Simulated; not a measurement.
# CHB (triplet): wB97M-V, HSE06 over a scan of the distance B1–C2, cc-pVDZ, part 2 of 3

Gaussian basis; cc-pVDZ, all electrons in the functionals. Earlier steps stand in the parts before.

### 8 wB97M-V, 2.171 Å

File in.yaml:

```yaml
crystal:
  periodic: [false, false, false]
  atoms:
    - {symbol: B, position_ang: [0.000000, 0.000000, 1.804267]}
    - {symbol: C, position_ang: [0.000000, 0.000000, -0.366733]}
    - {symbol: H, position_ang: [0.000000, 0.000000, -1.437535]}
basis:
  gaussian: {orbitals: cc-pVDZ}
magnetization: {spin_polarized: true, initial_magnetization: 2}
hamiltonian: {xc: {name: wB97M-V}}
output: {orbitals: {seedname: orbitals}}
```

On the command line:

```sh
$ dft run in.yaml --threads 1 --pin off --events-out ev --progress --plain --max-ram 2393MiB
```

The log of the run, cut to the lines that bear on the results:

```text
Functional definition: wB97M-V
  name "wB97M-V"
  cite "Mardirossian & Head-Gordon, J. Chem. Phys. 144, 214110 (2016) doi:10.1063/1.4952647"
  cite "Becke, J. Chem. Phys. 107, 8554 (1997) doi:10.1063/1.475007"
  cite "Vydrov & Van Voorhis, J. Chem. Phys. 133, 244103 (2010) doi:10.1063/1.3521275"
  # Of w^i u^j: cxij and so on, Table III.
[...]
  gx(w, u) = 1 - cx + cx01*u + cx10*w
[...]
310 factors; integrals over basis functions are off by at most 1.2e-3 eV
105 factors; integrals over basis functions are off by at most 2.9e-5 eV
[...]
mean field -1719.82325056 eV, -63.2023387202 hartree, gradient 8.6e-6 eV, S^2 2.017151; 0 other end points of the search recorded, 0 dependent functions left out
reference -1719.82328045 eV, -63.2023398186 hartree; 7, 5 occupied and 26, 28 virtual orbitals, 310 factors
Total energy: -1719.82328045 eV, -63.2023398186 hartree
```

Run time: 1.6 s. Hardware: 1 thread of Arm Neoverse V2, shared host.

From the report: ⟨S²⟩ of the determinant 2.017 (pure triplet: 2.00).

From 1.353 Å: +64.8 kcal/mol.

### 9 wB97M-V, 2.483 Å

File in.yaml:

```yaml
crystal:
  periodic: [false, false, false]
  atoms:
    - {symbol: B, position_ang: [0.000000, 0.000000, 2.012267]}
    - {symbol: C, position_ang: [0.000000, 0.000000, -0.470733]}
    - {symbol: H, position_ang: [0.000000, 0.000000, -1.541535]}
basis:
  gaussian: {orbitals: cc-pVDZ}
magnetization: {spin_polarized: true, initial_magnetization: 2}
hamiltonian: {xc: {name: wB97M-V}}
output: {orbitals: {seedname: orbitals}}
```

Same command.

The log of the run, cut to the lines that bear on the results:

```text
Functional definition: wB97M-V
  name "wB97M-V"
  cite "Mardirossian & Head-Gordon, J. Chem. Phys. 144, 214110 (2016) doi:10.1063/1.4952647"
  cite "Becke, J. Chem. Phys. 107, 8554 (1997) doi:10.1063/1.475007"
  cite "Vydrov & Van Voorhis, J. Chem. Phys. 133, 244103 (2010) doi:10.1063/1.3521275"
  # Of w^i u^j: cxij and so on, Table III.
[...]
  gx(w, u) = 1 - cx + cx01*u + cx10*w
[...]
310 factors; integrals over basis functions are off by at most 7.3e-4 eV
105 factors; integrals over basis functions are off by at most 3.0e-5 eV
[...]
mean field -1718.59806687 eV, -63.1573140499 hartree, gradient 3.8e-5 eV, S^2 2.034848; 3 other end points of the search recorded, 0 dependent functions left out
reference -1718.59809783 eV, -63.1573151877 hartree; 7, 5 occupied and 26, 28 virtual orbitals, 310 factors
Total energy: -1718.59809783 eV, -63.1573151877 hartree
```

Run time: 1.9 s. Hardware: 1 thread of Arm Neoverse V2, shared host.

From the report: ⟨S²⟩ of the determinant 2.035 (pure triplet: 2.00).

From 1.353 Å: +93.1 kcal/mol.

### 10 wB97M-V, 2.926 Å

File in.yaml:

```yaml
crystal:
  periodic: [false, false, false]
  atoms:
    - {symbol: B, position_ang: [0.000000, 0.000000, 2.307601]}
    - {symbol: C, position_ang: [0.000000, 0.000000, -0.618399]}
    - {symbol: H, position_ang: [0.000000, 0.000000, -1.689201]}
basis:
  gaussian: {orbitals: cc-pVDZ}
magnetization: {spin_polarized: true, initial_magnetization: 2}
hamiltonian: {xc: {name: wB97M-V}}
output: {forces: true, orbitals: {seedname: orbitals}}
```

Launched as before.

The log of the run:

```text
Functional definition: wB97M-V
  name "wB97M-V"
  cite "Mardirossian & Head-Gordon, J. Chem. Phys. 144, 214110 (2016) doi:10.1063/1.4952647"
  cite "Becke, J. Chem. Phys. 107, 8554 (1997) doi:10.1063/1.475007"
  cite "Vydrov & Van Voorhis, J. Chem. Phys. 133, 244103 (2010) doi:10.1063/1.3521275"
  # Of w^i u^j: cxij and so on, Table III.
  parameter omega = 0.3/bohr
  parameter cx = 0.15
  parameter cx01 = 1.007
  parameter cx10 = 0.259
  parameter css00 = 0.443
  parameter css04 = -1.437
  parameter css10 = -4.535
  parameter css20 = -3.390
  parameter css43 = 4.278
  parameter cos00 = 1.000
  parameter cos10 = 1.358
  parameter cos20 = 2.924
  parameter cos21 = -8.812
  parameter cos60 = -1.390
  parameter cos61 = 9.142
  parameter b = 6.0
  parameter c = 0.01
  gx(w, u) = 1 - cx + cx01*u + cx10*w
  gss(w, u) = css00 + css04*u^4 + css10*w + css20*w^2 + css43*w^4*u^3
  gos(w, u) = cos00 + cos10*w + (cos20 + cos21*u)*w^2 + (cos60 + cos61*u)*w^6
  exchange = spin_sum(e_x_unif_sr(omega)*gx(b97_w, b97_u_x)) + cx*exact_x_sr(omega) + exact_x_lr(omega)
  correlation = spin_sum(e_c_pw_mod_same_spin*gss(b97_w, b97_u_same))
      + integral(e_c_pw_mod_opposite_spin*gos(b97_w_opposite, b97_u_opposite)) + vv10(b, c)
310 factors; integrals over basis functions are off by at most 7.4e-4 eV
105 factors; integrals over basis functions are off by at most 3.3e-5 eV
mean field evaluation 1: about -1713.1775 eV, gradient 1.9e1 eV
mean field evaluation 2: about -1667.2592 eV, gradient 6.8e1 eV
mean field evaluation 4: about -1717.1669 eV, gradient 1.5e0 eV
mean field evaluation 8: about -1717.1967 eV, gradient 1.4e-1 eV
mean field evaluation 16: about -1717.3094 eV, gradient 9.6e-2 eV
mean field evaluation 32: about -1717.4924 eV, gradient 2.2e-3 eV
mean field -1717.49240714 eV, -63.1166818044 hartree, gradient 5.1e-6 eV, S^2 2.002805; 7 other end points of the search recorded, 0 dependent functions left out
the calculation of the forces begins
reference -1717.49243821 eV, -63.1166829460 hartree; 7, 5 occupied and 26, 28 virtual orbitals, 310 factors
Total energy: -1717.49243821 eV, -63.1166829460 hartree
Atom 0 at     0.000000     0.000000     2.307601 Å, force    -0.000000     0.000000    -0.838730 eV/Å
Atom 1 at     0.000000     0.000000    -0.618399 Å, force    -0.000000    -0.000000     2.904297 eV/Å
Atom 2 at     0.000000     0.000000    -1.689201 Å, force     0.000000    -0.000000    -2.065567 eV/Å
Dipole moment:     0.000000    -0.000000    -0.182018 e Å
```

It took 3.9 s on 1 thread of Arm Neoverse V2, shared host.

From the report: ⟨S²⟩ of the determinant 2.003 (pure triplet: 2.00).

From 1.353 Å: +118.6 kcal/mol.

### 11 wB97M-V, 3.626 Å

File in.yaml:

```yaml
crystal:
  periodic: [false, false, false]
  atoms:
    - {symbol: B, position_ang: [0.000000, 0.000000, 2.774267]}
    - {symbol: C, position_ang: [0.000000, 0.000000, -0.851733]}
    - {symbol: H, position_ang: [0.000000, 0.000000, -1.922535]}
basis:
  gaussian: {orbitals: cc-pVDZ}
magnetization: {spin_polarized: true, initial_magnetization: 2}
hamiltonian: {xc: {name: wB97M-V}}
output: {forces: true, orbitals: {seedname: orbitals}}
```

Launched as before.

The log of the run:

```text
Functional definition: wB97M-V
  name "wB97M-V"
  cite "Mardirossian & Head-Gordon, J. Chem. Phys. 144, 214110 (2016) doi:10.1063/1.4952647"
  cite "Becke, J. Chem. Phys. 107, 8554 (1997) doi:10.1063/1.475007"
  cite "Vydrov & Van Voorhis, J. Chem. Phys. 133, 244103 (2010) doi:10.1063/1.3521275"
  # Of w^i u^j: cxij and so on, Table III.
  parameter omega = 0.3/bohr
  parameter cx = 0.15
  parameter cx01 = 1.007
  parameter cx10 = 0.259
  parameter css00 = 0.443
  parameter css04 = -1.437
  parameter css10 = -4.535
  parameter css20 = -3.390
  parameter css43 = 4.278
  parameter cos00 = 1.000
  parameter cos10 = 1.358
  parameter cos20 = 2.924
  parameter cos21 = -8.812
  parameter cos60 = -1.390
  parameter cos61 = 9.142
  parameter b = 6.0
  parameter c = 0.01
  gx(w, u) = 1 - cx + cx01*u + cx10*w
  gss(w, u) = css00 + css04*u^4 + css10*w + css20*w^2 + css43*w^4*u^3
  gos(w, u) = cos00 + cos10*w + (cos20 + cos21*u)*w^2 + (cos60 + cos61*u)*w^6
  exchange = spin_sum(e_x_unif_sr(omega)*gx(b97_w, b97_u_x)) + cx*exact_x_sr(omega) + exact_x_lr(omega)
  correlation = spin_sum(e_c_pw_mod_same_spin*gss(b97_w, b97_u_same))
      + integral(e_c_pw_mod_opposite_spin*gos(b97_w_opposite, b97_u_opposite)) + vv10(b, c)
310 factors; integrals over basis functions are off by at most 7.5e-4 eV
105 factors; integrals over basis functions are off by at most 3.8e-5 eV
mean field evaluation 1: about -1711.2064 eV, gradient 1.9e1 eV
mean field evaluation 2: about -1622.2843 eV, gradient 6.2e1 eV
mean field evaluation 4: about -1713.6862 eV, gradient 1.7e1 eV
mean field evaluation 8: about -1716.0024 eV, gradient 4.8e0 eV
mean field evaluation 16: about -1717.2695 eV, gradient 6.4e-5 eV
mean field evaluation 32: about -1717.2612 eV, gradient 3.4e-1 eV
mean field -1717.26950169 eV, -63.1084901801 hartree, gradient 1.1e-7 eV, S^2 2.002280; 3 other end points of the search recorded, 0 dependent functions left out
the calculation of the forces begins
reference -1717.26953451 eV, -63.1084913861 hartree; 7, 5 occupied and 26, 28 virtual orbitals, 310 factors
Total energy: -1717.26953451 eV, -63.1084913861 hartree
Atom 0 at     0.000000     0.000000     2.774267 Å, force    -0.000000    -0.000000    -0.121434 eV/Å
Atom 1 at     0.000000     0.000000    -0.851733 Å, force    -0.000000     0.000000     2.328737 eV/Å
Atom 2 at     0.000000     0.000000    -1.922535 Å, force    -0.000000     0.000000    -2.207302 eV/Å
Dipole moment:     0.000000    -0.000000    -0.386095 e Å
```

Run time: 6.5 s. Hardware: 1 thread of Arm Neoverse V2, shared host.

From the report: ⟨S²⟩ of the determinant 2.002 (pure triplet: 2.00).

From 1.353 Å: +123.7 kcal/mol.

### 12 wB97M-V, 4.569 Å

File in.yaml:

```yaml
crystal:
  periodic: [false, false, false]
  atoms:
    - {symbol: B, position_ang: [0.000000, 0.000000, 3.402934]}
    - {symbol: C, position_ang: [0.000000, 0.000000, -1.166066]}
    - {symbol: H, position_ang: [0.000000, 0.000000, -2.236868]}
basis:
  gaussian: {orbitals: cc-pVDZ}
magnetization: {spin_polarized: true, initial_magnetization: 2}
hamiltonian: {xc: {name: wB97M-V}}
output: {orbitals: {seedname: orbitals}}
```

Launched as before.

The log of the run, cut to the lines that bear on the results:

```text
Functional definition: wB97M-V
  name "wB97M-V"
  cite "Mardirossian & Head-Gordon, J. Chem. Phys. 144, 214110 (2016) doi:10.1063/1.4952647"
  cite "Becke, J. Chem. Phys. 107, 8554 (1997) doi:10.1063/1.475007"
  cite "Vydrov & Van Voorhis, J. Chem. Phys. 133, 244103 (2010) doi:10.1063/1.3521275"
  # Of w^i u^j: cxij and so on, Table III.
[...]
  gx(w, u) = 1 - cx + cx01*u + cx10*w
[...]
310 factors; integrals over basis functions are off by at most 7.5e-4 eV
105 factors; integrals over basis functions are off by at most 4.1e-5 eV
[...]
mean field -1717.20676615 eV, -63.1061846916 hartree, gradient 3.9e-6 eV, S^2 2.002131; 3 other end points of the search recorded, 0 dependent functions left out
reference -1717.20680100 eV, -63.1061859720 hartree; 7, 5 occupied and 26, 28 virtual orbitals, 310 factors
Total energy: -1717.20680100 eV, -63.1061859720 hartree
```

Wall time 6 s (1 thread of Arm Neoverse V2, shared host).

From the report: ⟨S²⟩ of the determinant 2.002 (pure triplet: 2.00).

From 1.353 Å: +125.1 kcal/mol.

### 13 HSE06, 1.079 Å

File in.yaml:

```yaml
crystal:
  periodic: [false, false, false]
  atoms:
    - {symbol: B, position_ang: [0.000000, 0.000000, 1.076267]}
    - {symbol: C, position_ang: [0.000000, 0.000000, -0.002733]}
    - {symbol: H, position_ang: [0.000000, 0.000000, -1.073535]}
basis:
  gaussian: {orbitals: cc-pVDZ}
magnetization: {spin_polarized: true, initial_magnetization: 2}
hamiltonian: {xc: {name: HSE06}}
```

Same command.

The log of the run, cut to the lines that bear on the results:

```text
Functional definition: HSE06
  name "HSE06"
  cite "Heyd, Scuseria & Ernzerhof, J. Chem. Phys. 118, 8207 (2003) doi:10.1063/1.1564060"
  cite "Krukau, Vydrov, Izmaylov & Scuseria, J. Chem. Phys. 125, 224106 (2006) doi:10.1063/1.2404663"
  cite "Heyd & Scuseria, J. Chem. Phys. 120, 7274 (2004) doi:10.1063/1.1668634"
  cite "Ernzerhof & Perdew, J. Chem. Phys. 109, 3313 (1998) doi:10.1063/1.476928"
[...]
308 factors; integrals over basis functions are off by at most 1.4e-3 eV
32 factors; integrals over basis functions are off by at most 7.7e-6 eV
[...]
mean field -1717.09307410 eV, -63.1020065857 hartree, gradient 2.5e-5 eV, S^2 2.005103; 0 other end points of the search recorded, 0 dependent functions left out
reference -1717.09310013 eV, -63.1020075423 hartree; 7, 5 occupied and 26, 28 virtual orbitals, 308 factors
Total energy: -1717.09310013 eV, -63.1020075423 hartree
```

Run time: 0.6 s. Hardware: 1 thread of Arm Neoverse V2, shared host.

From the report: ⟨S²⟩ of the determinant 2.005 (pure triplet: 2.00).

### 14 HSE06, 1.189 Å

File in.yaml:

```yaml
crystal:
  periodic: [false, false, false]
  atoms:
    - {symbol: B, position_ang: [0.000000, 0.000000, 1.149601]}
    - {symbol: C, position_ang: [0.000000, 0.000000, -0.039399]}
    - {symbol: H, position_ang: [0.000000, 0.000000, -1.110201]}
basis:
  gaussian: {orbitals: cc-pVDZ}
magnetization: {spin_polarized: true, initial_magnetization: 2}
hamiltonian: {xc: {name: HSE06}}
```

Launched as before.

The log of the run, cut to the lines that bear on the results:

```text
Functional definition: HSE06
  name "HSE06"
  cite "Heyd, Scuseria & Ernzerhof, J. Chem. Phys. 118, 8207 (2003) doi:10.1063/1.1564060"
  cite "Krukau, Vydrov, Izmaylov & Scuseria, J. Chem. Phys. 125, 224106 (2006) doi:10.1063/1.2404663"
  cite "Heyd & Scuseria, J. Chem. Phys. 120, 7274 (2004) doi:10.1063/1.1668634"
  cite "Ernzerhof & Perdew, J. Chem. Phys. 109, 3313 (1998) doi:10.1063/1.476928"
[...]
310 factors; integrals over basis functions are off by at most 1.2e-3 eV
32 factors; integrals over basis functions are off by at most 7.7e-6 eV
[...]
mean field -1719.89425476 eV, -63.2049480762 hartree, gradient 3.9e-5 eV, S^2 2.006516; 0 other end points of the search recorded, 0 dependent functions left out
reference -1719.89428152 eV, -63.2049490595 hartree; 7, 5 occupied and 26, 28 virtual orbitals, 310 factors
Total energy: -1719.89428152 eV, -63.2049490595 hartree
```

It took 0.54 s on 1 thread of Arm Neoverse V2, shared host.

From the report: ⟨S²⟩ of the determinant 2.007 (pure triplet: 2.00).

### 15 HSE06, 1.353 Å

File in.yaml:

```yaml
crystal:
  periodic: [false, false, false]
  atoms:
    - {symbol: B, position_ang: [0.000000, 0.000000, 1.259200]}
    - {symbol: C, position_ang: [0.000000, 0.000000, -0.094199]}
    - {symbol: H, position_ang: [0.000000, 0.000000, -1.165001]}
basis:
  gaussian: {orbitals: cc-pVDZ}
magnetization: {spin_polarized: true, initial_magnetization: 2}
hamiltonian: {xc: {name: HSE06}}
```

Same command.

The log of the run, cut to the lines that bear on the results:

```text
Functional definition: HSE06
  name "HSE06"
  cite "Heyd, Scuseria & Ernzerhof, J. Chem. Phys. 118, 8207 (2003) doi:10.1063/1.1564060"
  cite "Krukau, Vydrov, Izmaylov & Scuseria, J. Chem. Phys. 125, 224106 (2006) doi:10.1063/1.2404663"
  cite "Heyd & Scuseria, J. Chem. Phys. 120, 7274 (2004) doi:10.1063/1.1668634"
  cite "Ernzerhof & Perdew, J. Chem. Phys. 109, 3313 (1998) doi:10.1063/1.476928"
[...]
312 factors; integrals over basis functions are off by at most 4.8e-4 eV
33 factors; integrals over basis functions are off by at most 7.7e-6 eV
[...]
mean field -1721.11872261 eV, -63.2499464396 hartree, gradient 1.4e-5 eV, S^2 2.010554; 0 other end points of the search recorded, 0 dependent functions left out
reference -1721.11874992 eV, -63.2499474434 hartree; 7, 5 occupied and 26, 28 virtual orbitals, 312 factors
Total energy: -1721.11874992 eV, -63.2499474434 hartree
```

Run time: 0.6 s. Hardware: 1 thread of Arm Neoverse V2, shared host.

From the report: ⟨S²⟩ of the determinant 2.011 (pure triplet: 2.00).

(Part 2 of 3 ends here.)
